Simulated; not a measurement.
In the unnamed program at the PBEsol level (PAW), Zn in the hcp (Mg type) structure (P6_3/mmc) relaxes to a = 2.588 Å, c = 4.928 Å.

Electronic character: metallic (no gap).

Measured, for comparison: V (Å³/atom) 14.86 [static lattice; 0 K; as given in K. Lejaeghere, V. Van Speybroeck, G. Van Oost et al., Critical reviews in solid state and materials sciences (2013), arXiv:1204.2733] against 14.29. The calculation is for a static lattice.

The cell keeps a stress of up to 0.3 GPa. The cell was relaxed with PBEsol under the symmetry of its start. Axis ratios of metals converge slowly with the k-mesh, so a and c are less sure than the volume.

Potentials: the later of the program's two PAW sets.
